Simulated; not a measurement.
# BF3: single points with varied inputs

How do the results and run time of BF3 respond when the settings are drawn wide?

Computed with an electronic-structure code, Gaussian basis. Level: the settings change from run to run.

## 1. The molecule

The structure was relaxed beforehand with PBE-D4 in a triple-zeta def2 set.

4 atoms, charge 0, spin multiplicity 1.

Atoms are counted from 1 here; the program's logs count them from 0.

Bond lengths: B1–F2 1.326 Å, B1–F3 1.326 Å, B1–F4 1.326 Å. Angles: F2–B1–F3 120.0°, F2–B1–F4 120.0°, F3–B1–F4 120.0°.

## 2. PBE0/def2-mTZVPP

Set apart from the defaults: atoms shaken by 0.03 Å, D3(BJ) dispersion, the search for lower states set to light.

Input file in.yaml:

```yaml
crystal:
  periodic: [false, false, false]
  atoms:
    - {symbol: B, position_ang: [0.035299, 0.025412, -0.032698]}
    - {symbol: F, position_ang: [1.323391, 0.027118, 0.025435]}
    - {symbol: F, position_ang: [-0.685781, 1.147074, -0.016593]}
    - {symbol: F, position_ang: [-0.655937, -1.159407, 0.062115]}
basis:
  gaussian: {orbitals: def2-mTZVPP}
hamiltonian: {xc: {name: PBE0}, dispersion: d3bj}
scf: {lower_state_search: light}
output: {forces: true}
```

Started as:

```
> dft run in.yaml --threads 2 --pin off --events-out ev --progress --plain --max-ram 4352MiB
```

Standard output:

```text
Functional definition: PBE0
  name "PBE0"
  cite "Adamo & Barone, J. Chem. Phys. 110, 6158 (1999) doi:10.1063/1.478522"
  cite "Perdew, Burke & Ernzerhof, Phys. Rev. Lett. 77, 3865 (1996) doi:10.1103/PhysRevLett.77.3865"
  parent pbe
  parameter a = 0.25
  parameter kappa = 0.804
  parameter beta = 0.06672455060314922
  exchange = (1 - a)*pbe_x(kappa = kappa, mu = beta*pi^2/3) + a*exact_x
  correlation = pbe_c(beta = beta)
663 factors; their error is unknown
mean field evaluation 1: about -8824.2048 eV, gradient 4.5e1 eV
mean field evaluation 2: about -8821.8147 eV, gradient 6.3e1 eV
mean field evaluation 4: about -8826.7819 eV, gradient 1.1e0 eV
mean field evaluation 8: about -8826.8126 eV, gradient 1.0e-2 eV
mean field -8826.81257680 eV, -324.3793791690 hartree, gradient 8.1e-5 eV, S^2 0.000000; 0 other end points of the search recorded, 0 dependent functions left out
the calculation of the forces begins
reference -8826.81260010 eV, -324.3793800250 hartree; 16, 16 occupied and 75, 75 virtual orbitals, 663 factors
Total energy: -8826.83857835 eV, -324.3803347083 hartree
Atom 0 at     0.035299     0.025412    -0.032698 Å, force    -2.678094    -1.181391     0.973048 eV/Å
Atom 1 at     1.323391     0.027118     0.025435 Å, force     0.610476     0.079327    -0.258507 eV/Å
Atom 2 at    -0.685781     1.147074    -0.016593 Å, force     0.786569    -0.841071    -0.290859 eV/Å
Atom 3 at    -0.655937    -1.159407     0.062115 Å, force     1.281049     1.943135    -0.423682 eV/Å
Dipole moment:     0.084225     0.044758    -0.054687 e Å
```

It took 1.6 s on 2 threads of Intel Xeon Platinum 8259CL at 2.50GHz, shared host.

Largest force 3.085 eV/Å, dipole 0.53 D.

## 3. wB97M-V/6-31G*

This run has atoms shaken by 0.03 Å.

Input file in.yaml:

```yaml
crystal:
  periodic: [false, false, false]
  atoms:
    - {symbol: B, position_ang: [0.039692, 0.078375, 0.031056]}
    - {symbol: F, position_ang: [1.299558, -0.035948, 0.019129]}
    - {symbol: F, position_ang: [-0.661824, 1.181256, -0.049881]}
    - {symbol: F, position_ang: [-0.707213, -1.159734, -0.018097]}
basis:
  gaussian: {orbitals: "6-31G*"}
hamiltonian: {xc: {name: wB97M-V}}
scf: {omitted_lower_state_checks: [starts]}
output: {forces: true}
```

Same command.

Standard output:

```text
Functional definition: wB97M-V
  name "wB97M-V"
  cite "Mardirossian & Head-Gordon, J. Chem. Phys. 144, 214110 (2016) doi:10.1063/1.4952647"
  cite "Becke, J. Chem. Phys. 107, 8554 (1997) doi:10.1063/1.475007"
  cite "Vydrov & Van Voorhis, J. Chem. Phys. 133, 244103 (2010) doi:10.1063/1.3521275"
  # Of w^i u^j: cxij and so on, Table III.
  parameter omega = 0.3/bohr
  parameter cx = 0.15
  parameter cx01 = 1.007
  parameter cx10 = 0.259
  parameter css00 = 0.443
  parameter css04 = -1.437
  parameter css10 = -4.535
  parameter css20 = -3.390
  parameter css43 = 4.278
  parameter cos00 = 1.000
  parameter cos10 = 1.358
  parameter cos20 = 2.924
  parameter cos21 = -8.812
  parameter cos60 = -1.390
  parameter cos61 = 9.142
  parameter b = 6.0
  parameter c = 0.01
  gx(w, u) = 1 - cx + cx01*u + cx10*w
  gss(w, u) = css00 + css04*u^4 + css10*w + css20*w^2 + css43*w^4*u^3
  gos(w, u) = cos00 + cos10*w + (cos20 + cos21*u)*w^2 + (cos60 + cos61*u)*w^6
  exchange = spin_sum(e_x_unif_sr(omega)*gx(b97_w, b97_u_x)) + cx*exact_x_sr(omega) + exact_x_lr(omega)
  correlation = spin_sum(e_c_pw_mod_same_spin*gss(b97_w, b97_u_same))
      + integral(e_c_pw_mod_opposite_spin*gos(b97_w_opposite, b97_u_opposite)) + vv10(b, c)
these checks for a lower state are left out or cut short: starts
521 factors; their error is unknown
103 factors; integrals over basis functions are off by at most 6.1e-6 eV
mean field evaluation 1: about -8826.3750 eV, gradient 4.0e1 eV
mean field evaluation 2: about -8826.7754 eV, gradient 4.1e1 eV
mean field evaluation 4: about -8829.0658 eV, gradient 1.2e0 eV
mean field evaluation 8: about -8829.0558 eV, gradient 1.5e-2 eV
mean field -8829.05581219 eV, -324.4618165489 hartree, gradient 2.9e-5 eV, S^2 0.000000; 0 other end points of the search recorded, 0 dependent functions left out
the calculation of the forces begins
reference -8829.05583038 eV, -324.4618172175 hartree; 16, 16 occupied and 44, 44 virtual orbitals, 521 factors
Total energy: -8829.05583038 eV, -324.4618172175 hartree
Atom 0 at     0.039692     0.078375     0.031056 Å, force    -4.544443    -3.770160    -0.781681 eV/Å
Atom 1 at     1.299558    -0.035948     0.019129 Å, force     2.381329     0.336453     0.212953 eV/Å
Atom 2 at    -0.661824     1.181256    -0.049881 Å, force     0.350195     0.223808     0.234340 eV/Å
Atom 3 at    -0.707213    -1.159734    -0.018097 Å, force     1.812920     3.209900     0.334387 eV/Å
Dipole moment:     0.132165     0.155396     0.044509 e Å
Checks for a lower state left out: starts
```

Run time: 3 s. Hardware: 2 threads of Intel Xeon Platinum 8259CL at 2.50GHz, shared host.

Largest force 5.956 eV/Å, dipole 1.00 D.

## 4. wB97X-V/def2-TZVP

Options: charge -1, multiplicity 2, restricted open-shell orbitals.

Input file in.yaml:

```yaml
crystal:
  periodic: [false, false, false]
  atoms:
    - {symbol: B, position_ang: [0.000022, 0.000010, 0.000017]}
    - {symbol: F, position_ang: [1.325346, -0.028131, 0.013642]}
    - {symbol: F, position_ang: [-0.638224, 1.161827, -0.017670]}
    - {symbol: F, position_ang: [-0.687144, -1.133696, 0.004012]}
basis:
  gaussian: {orbitals: def2-TZVP}
total_charge: -1
magnetization: {spin_polarized: false, initial_magnetization: 1}
hamiltonian: {xc: {name: wB97X-V}}
scf: {omitted_lower_state_checks: [starts]}
output: {forces: true}
```

Same command.

Standard output, shortened:

```text
Functional definition: wB97X-V
  name "wB97X-V"
  cite "Mardirossian & Head-Gordon, Phys. Chem. Chem. Phys. 16, 9904 (2014) doi:10.1039/C3CP54374A"
  cite "Becke, J. Chem. Phys. 107, 8554 (1997) doi:10.1063/1.475007"
  cite "Vydrov & Van Voorhis, J. Chem. Phys. 133, 244103 (2010) doi:10.1063/1.3521275"
[...]
      + integral(e_c_pw_opposite_spin*poly(b97_u_opposite, cos0, cos1)) + vv10(b, c)
[...]
637 factors; their error is unknown
127 factors; integrals over basis functions are off by at most 1.2e-5 eV
[...]
mean field -8830.60144176 eV, -324.5186173882 hartree, gradient 2.5e-6 eV, S^2 0.750000; 0 other end points of the search recorded, 0 dependent functions left out
[...]
reference -8830.60144397 eV, -324.5186174694 hartree; 17, 16 occupied and 107, 108 virtual orbitals, 637 factors
Total energy: -8830.60144397 eV, -324.5186174694 hartree
Atom 0 at     0.000022     0.000010     0.000017 Å, force    -0.000503    -0.000176     0.002341 eV/Å
Atom 1 at     1.325346    -0.028131     0.013642 Å, force     0.424935    -0.008926     0.003593 eV/Å
Atom 2 at    -0.638224     1.161827    -0.017670 Å, force    -0.204348     0.372476    -0.006442 eV/Å
Atom 3 at    -0.687144    -1.133696     0.004012 Å, force    -0.220084    -0.363374     0.000508 eV/Å
Dipole moment:    -0.000076    -0.000021    -0.000421 e Å
Checks for a lower state left out: starts
```

Run time: 25 s. Hardware: 2 threads of Intel Xeon Platinum 8259CL at 2.50GHz, shared host.

Largest force 0.425 eV/Å.

## 5. B3LYP5/ANO-RCC-VTZP

Options: charge +1, multiplicity 2, a point charge of 2.00 e beside it.

Input file in.yaml:

```yaml
crystal:
  periodic: [false, false, false]
  atoms:
    - {symbol: B, position_ang: [0.000022, 0.000010, 0.000017]}
    - {symbol: F, position_ang: [1.325346, -0.028131, 0.013642]}
    - {symbol: F, position_ang: [-0.638224, 1.161827, -0.017670]}
    - {symbol: F, position_ang: [-0.687144, -1.133696, 0.004012]}
basis:
  gaussian: {orbitals: ANO-RCC-VTZP, point_charges: [{charge: 2.00, position_ang: [5.585, -0.056, -0.262]}]}
total_charge: 1
magnetization: {spin_polarized: true, initial_magnetization: 1}
hamiltonian: {xc: {name: B3LYP5}}
```

The command is unchanged.

Standard output, shortened:

```text
Functional definition: B3LYP5
  name "B3LYP5"
  cite "Stephens, Devlin, Chabalowski & Frisch, J. Phys. Chem. 98, 11623 (1994) doi:10.1021/j100096a001"
  cite "Becke, Phys. Rev. A 38, 3098 (1988) doi:10.1103/PhysRevA.38.3098"
  cite "Lee, Yang & Parr, Phys. Rev. B 37, 785 (1988) doi:10.1103/PhysRevB.37.785"
  cite "Vosko, Wilk & Nusair, Can. J. Phys. 58, 1200 (1980) doi:10.1139/p80-159"
[...]
915 factors; their error is unknown
[...]
mean field -8820.23296165 eV, -324.1375827721 hartree, gradient 1.6e-5 eV, S^2 0.755798; 4 other end points of the search recorded, 0 dependent functions left out
reference -8820.23315043 eV, -324.1375897094 hartree; 16, 15 occupied and 104, 105 virtual orbitals, 915 factors
Total energy: -8820.23315043 eV, -324.1375897094 hartree
Relativity: scalar
```

It took 8 s on 2 threads of Intel Xeon Platinum 8259CL at 2.50GHz, shared host.

⟨S²⟩ 0.756.

## 6. wPBEh/aug-cc-pVDZ

Input file in.yaml:

```yaml
crystal:
  periodic: [false, false, false]
  atoms:
    - {symbol: B, position_ang: [0.000022, 0.000010, 0.000017]}
    - {symbol: F, position_ang: [1.325346, -0.028131, 0.013642]}
    - {symbol: F, position_ang: [-0.638224, 1.161827, -0.017670]}
    - {symbol: F, position_ang: [-0.687144, -1.133696, 0.004012]}
basis:
  gaussian: {orbitals: aug-cc-pVDZ}
hamiltonian: {xc: {name: wPBEh}}
scf: {omitted_lower_state_checks: [starts]}
```

The command is unchanged.

Standard output, shortened:

```text
Functional definition: wPBEh
  name "wPBEh"
  cite "Heyd, Scuseria & Ernzerhof, J. Chem. Phys. 118, 8207 (2003) doi:10.1063/1.1564060"
  cite "Krukau, Vydrov, Izmaylov & Scuseria, J. Chem. Phys. 125, 224106 (2006) doi:10.1063/1.2404663"
  cite "Heyd & Scuseria, J. Chem. Phys. 120, 7274 (2004) doi:10.1063/1.1668634"
  cite "Ernzerhof & Perdew, J. Chem. Phys. 109, 3313 (1998) doi:10.1063/1.476928"
  cite "Perdew, Burke & Ernzerhof, Phys. Rev. Lett. 77, 3865 (1996) doi:10.1103/PhysRevLett.77.3865"
  parent pbe
[...]
747 factors; their error is unknown
96 factors; integrals over basis functions are off by at most 1.9e-6 eV
[...]
mean field -8824.78867076 eV, -324.3050019938 hartree, gradient 1.4e-5 eV, S^2 0.000000; 0 other end points of the search recorded, 0 dependent functions left out
reference -8824.78871260 eV, -324.3050035312 hartree; 16, 16 occupied and 76, 76 virtual orbitals, 747 factors
Total energy: -8824.78871260 eV, -324.3050035312 hartree
Checks for a lower state left out: starts
```

Run time: 1.4 s. Hardware: 2 threads of Intel Xeon Platinum 8259CL at 2.50GHz, shared host.

## 7. wB97X/ANO-RCC-VTZP

Options: atoms shaken by 0.08 Å.

Input file in.yaml:

```yaml
crystal:
  periodic: [false, false, false]
  atoms:
    - {symbol: B, position_ang: [-0.060739, -0.012842, 0.032237]}
    - {symbol: F, position_ang: [1.385939, -0.069808, -0.068487]}
    - {symbol: F, position_ang: [-0.640392, 1.129011, -0.057255]}
    - {symbol: F, position_ang: [-0.635905, -1.196209, 0.032837]}
basis:
  gaussian: {orbitals: ANO-RCC-VTZP}
hamiltonian: {xc: {name: wB97X}}
scf: {omitted_lower_state_checks: [starts]}
output: {forces: true}
```

Same command.

Standard output, shortened:

```text
Functional definition: wB97X
  name "wB97X"
  cite "Chai & Head-Gordon, J. Chem. Phys. 128, 084106 (2008) doi:10.1063/1.2834918"
  cite "Becke, J. Chem. Phys. 107, 8554 (1997) doi:10.1063/1.475007"
[...]
  # The coefficients of nought are those of the uniform gas.
[...]
      + exact_x_lr(omega)
[...]
      + integral(e_c_pw_opposite_spin*poly(b97_u_opposite, 1, cos1, cos2, cos3, cos4))
[...]
915 factors; their error is unknown
172 factors; integrals over basis functions are off by at most 6.4e-6 eV
[...]
mean field -8841.13508721 eV, -324.9057217182 hartree, gradient 4.1e-5 eV, S^2 0.000000; 0 other end points of the search recorded, 0 dependent functions left out
[...]
reference -8841.13504321 eV, -324.9057201016 hartree; 16, 16 occupied and 104, 104 virtual orbitals, 915 factors
Total energy: -8841.13504321 eV, -324.9057201016 hartree
Relativity: scalar
Atom 0 at    -0.060739    -0.012842     0.032237 Å, force     4.516229    -1.648096    -1.066731 eV/Å
Atom 1 at     1.385939    -0.069808    -0.068487 Å, force    -3.680219     0.411619     0.512359 eV/Å
Atom 2 at    -0.640392     1.129011    -0.057255 Å, force    -0.566498     0.574754     0.254907 eV/Å
Atom 3 at    -0.635905    -1.196209     0.032837 Å, force    -0.269512     0.661723     0.299465 eV/Å
Dipole moment:    -0.206851     0.056561     0.064267 e Å
Checks for a lower state left out: starts
```

It took 10 s on 2 threads of Intel Xeon Platinum 8259CL at 2.50GHz, shared host.

Largest force 4.924 eV/Å, dipole 1.08 D.

(Continued in part 2 of 2.)
